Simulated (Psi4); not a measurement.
# M06-L/6-31G(d) (spherical functions) run of C5H6 (cyclopentadiene)

Aim: the vertical singlet–triplet gap of C5H6 (cyclopentadiene) at M06-L/6-31G* (spherical functions), from 2 runs. 

The calculation is run with Psi4 1.11.

1 further run of the same task is left out (set aside as unsound or not needed).

**What was measured.**

From NIST CCCBDB, for the gas: dipole moment 0.42 D.

The runs below are set against these values where they give the same quantity.

**1. The molecule**

C5H6: 11 atoms, total charge 0, spin state singlet. As SMILES, `C1=CCC=C1`. The coordinates come from a PBE0-D4/def2-TZVP relaxation.

Bond lengths: C1–C2 1.342 Å, C2–C3 1.493 Å, C3–C4 1.493 Å, C1–C5 1.460 Å, C4–C5 1.342 Å, C1–H6 1.082 Å, C2–H7 1.081 Å, C3–H8 1.098 Å, C3–H9 1.098 Å, C4–H10 1.081 Å, C5–H11 1.082 Å. Some angles: C1–C2–C3 109.1°, C2–C1–C5 109.2°, C2–C3–C4 103.4°, C3–C4–C5 109.1°, C1–C5–C4 109.2°, C1–C2–H7 126.8°, C3–C2–H7 124.1°, C2–C1–H6 126.1°, C5–C1–H6 124.7°, C2–C3–H8 112.0°.

**2. Energy and gradient at M06-L/6-31G(d) (spherical functions)**

Input file job.in:

```
memory 1600 mb

molecule molecule1 {
  0 1
  C     -1.190900     0.435600    -0.253200
  C     -0.728000     0.015400     0.934400
  C      0.696000    -0.404800     0.781800
  C      0.975900    -0.162000    -0.664000
  C     -0.129400     0.325400    -1.248800
  H     -2.189500     0.800700    -0.455900
  H     -1.275300    -0.023600     1.866100
  H      0.845500    -1.456900     1.058000
  H      1.366100     0.173100     1.432000
  H      1.927600    -0.357200    -1.138600
  H     -0.232600     0.597500    -2.291400
  symmetry c1
}

set {
  basis 6-31G*
  puream true
  e_convergence 1e-09
  d_convergence 1e-08
  scf_type pk
  dft_radial_points 99
  dft_spherical_points 590
}

e, wfn = gradient('m06-l', return_wfn=True)
oeprop(wfn, 'MAYER_INDICES', 'QUADRUPOLE', 'DIPOLE')
print_variables()
```

Started as:

```console
$ psi4 -i job.in -o job.out -n 1
```

job.out:

```text
[...]
  Running in c1 symmetry.
[...]
  Nuclear repulsion =  157.413912324004343
[...]
  Multiplicity = 1
[...]
  Nalpha       = 18
  Nbeta        = 18
[...]
    Number of basis functions: 82
[...]
   @RKS iter   1:  -193.72377111004784   -3.58253e-02   9.25493e-03 ADIIS/DIIS
[...]
   @RKS iter  12:  -194.06455306669127   -9.94760e-13   6.49219e-09 DIIS
[...]
    Orbital Energies [Eh]
    ---------------------
    Doubly Occupied:
       1A    -10.057536     2A    -10.046770     3A    -10.046587
       4A    -10.045244     5A    -10.045232     6A     -0.816285
       7A     -0.665614     8A     -0.663454     9A     -0.511339
      10A     -0.489964    11A     -0.471352    12A     -0.398703
      13A     -0.353426    14A     -0.334122    15A     -0.321875
      16A     -0.320474    17A     -0.268552    18A     -0.188819
[...]
  @RKS Final Energy:  -194.06455306669127
   => Energetics <=
    Nuclear Repulsion Energy =            157.4139123240043432
    One-Electron Energy =                -571.6447203973907563
    Two-Electron Energy =                 249.5482331821540924
    DFT Exchange-Correlation Energy =     -29.3819781754589577
    Empirical Dispersion Energy =           0.0000000000000000
    VV10 Nonlocal Energy =                  0.0000000000000000
    Total Energy =                       -194.0645530666912748
[...]
  -Total Gradient:
     Atom            X                  Y                   Z
    ------   -----------------  -----------------  -----------------
       1        0.000073736286    -0.001309280736     0.005472215100
       2       -0.001961324988     0.001722221186    -0.004457519507
       3        0.000897397383    -0.000676032052     0.001028287682
       4       -0.004114968556     0.001916996950    -0.002448161192
       5        0.005306866976    -0.001790794679     0.000645553218
       6        0.003009123814    -0.001189495823     0.000900684241
       7        0.001280056809     0.000227709175    -0.002738018508
       8       -0.000832419949     0.001752218001    -0.001081391737
       9       -0.001506307088    -0.000345012960    -0.001561758204
      10       -0.002781460930     0.000638775944     0.001059169200
      11        0.000588156864    -0.000924087662     0.003136654446
[...]
 Multipole Moments:
 ------------------------------------------------------------------------------------
     Multipole            Electronic (a.u.)      Nuclear  (a.u.)        Total (a.u.)
 ------------------------------------------------------------------------------------
 L = 1.  Multiply by 2.5417464519 to convert [e a0] to [Debye]
 Dipole X            :         -0.6391427            0.7609226            0.1217798
 Dipole Y            :          0.3702764           -0.4410810           -0.0708045
 Dipole Z            :         -0.7224171            0.8601215            0.1377044
 Magnitude           :                                                    0.1969927
 L = 2.  Multiply by 1.3450342976 to convert [e a0^2] to [Debye ang]
 Quadrupole XX       :       -138.9240858          118.1829205          -20.7411653
 Quadrupole XY       :         33.1486629          -34.1749015           -1.0262385
[...]
```

Wall time 48 s (1 thread of Intel Xeon Platinum 8488C (Sapphire Rapids), shared host); peak memory 0.98 GiB.

**3. The triplet at the same level**

Input file c5h6.in:

```
memory 1600 MB

molecule {
  0 3
  C     -2.25047484     0.82316470    -0.47847865
  C     -1.37572062     0.02910178     1.76576009
  C      1.31524938    -0.76496114     1.47738788
  C      1.84418373    -0.30613563    -1.25477815
  C     -0.24453056     0.61491688    -2.35988998
  H     -4.13755535     1.51310371    -0.86152614
  H     -2.40996773    -0.04459754     3.52641792
  H      1.59776344    -2.75314199     1.99933024
  H      2.58155486     0.32711159     2.70608781
  H      3.64263608    -0.67501017    -2.15164217
  H     -0.43955030     1.12911136    -4.33011844
  units bohr
  symmetry c1
  no_reorient
  no_com
}

set basis 6-31G*
set reference uks
set puream true
set e_convergence 1e-09
set d_convergence 1e-08
set scf_type pk
set dft_radial_points 99
set dft_spherical_points 590
set maxiter 200

E, wfn = gradient('m06-l', return_wfn=True)
oeprop(wfn, 'QUADRUPOLE', 'MAYER_INDICES', 'LOWDIN_CHARGES', title='M06-L')
print_variables()
```

Started as:

```console
$ psi4 -n 1 c5h6.in c5h6.out
```

c5h6.out, cut to the lines that bear on the results:

```text
[...]
  Running in c1 symmetry.
[...]
  Nuclear repulsion =  157.413912428187160
[...]
  Multiplicity = 3
[...]
  Nalpha       = 19
  Nbeta        = 17
[...]
    Number of basis functions: 82
[...]
   @UKS iter   1:  -193.62888095802413    5.90648e-02   8.91939e-03 DIIS/ADIIS
[...]
   @UKS iter  14:  -193.94851655382598   -6.25278e-13   3.31690e-09 DIIS
[...]
   @S^2 Observed:                2.009587817E+00
[...]
  @UKS Final Energy:  -193.94851655382598
   => Energetics <=
    Nuclear Repulsion Energy =            157.4139124281871602
    One-Electron Energy =                -571.3491350604349464
    Two-Electron Energy =                 249.4170630552454782
    DFT Exchange-Correlation Energy =     -29.4303569768236564
    Empirical Dispersion Energy =           0.0000000000000000
    VV10 Nonlocal Energy =                  0.0000000000000000
    Total Energy =                       -193.9485165538259821
[...]
  -Total Gradient:
     Atom            X                  Y                   Z
    ------   -----------------  -----------------  -----------------
       1       -0.007750302929    -0.028333614106     0.134169071673
       2       -0.034377674989     0.027640577785    -0.072442315051
       3       -0.012490973061     0.007098447029    -0.014108431830
       4       -0.066839586704     0.031016035234    -0.041988335851
       5        0.130473488881    -0.042691692191     0.004573021474
       6        0.002040070118    -0.001273949925     0.002673366174
       7        0.000770440723     0.000441347320    -0.003012800268
       8       -0.004488511856     0.006886721770    -0.005541941870
       9       -0.006781653363    -0.000293666072    -0.007196462708
      10       -0.002996766415     0.000836226264     0.000515648401
      11        0.002392934284    -0.001298896311     0.002306159856
[...]
```

It took 75 s on 1 thread of Intel Xeon Platinum 8488C (Sapphire Rapids), shared host; peak memory 0.98 GiB.

**4. Summary of results**

At M06-L/6-31G* (spherical functions):

| quantity | value |
| --- | --- |
| singlet: total energy | -194.06455 Eh |
| singlet: dipole moment | 0.50 D |
| singlet: HOMO energy | -5.14 eV |
| singlet: LUMO energy | -0.91 eV |
| singlet: HOMO–LUMO gap | 4.23 eV |
| singlet: largest force on an atom | 0.290 eV/Å |
| triplet: total energy | -193.94852 Eh |
| triplet: dipole moment | 0.03 D |
| triplet: HOMO energy (highest over α and β) | -2.03 eV |
| triplet: ⟨S²⟩ | 2.010 |
| triplet: largest force on an atom | 7.063 eV/Å |
| vertical energy of the triplet above the singlet | 3.158 eV |

**Reading.** At this shape the triplet lies 3.16 eV (73 kcal/mol) above the singlet. The largest force (singlet) is 0.29 eV/Å: the shape isn't a stationary point for this species at this level. At M06-L/6-31G*: The measured dipole moment is 0.42 D (NIST CCCBDB); the computed value is 0.08 D (19 %) too high.
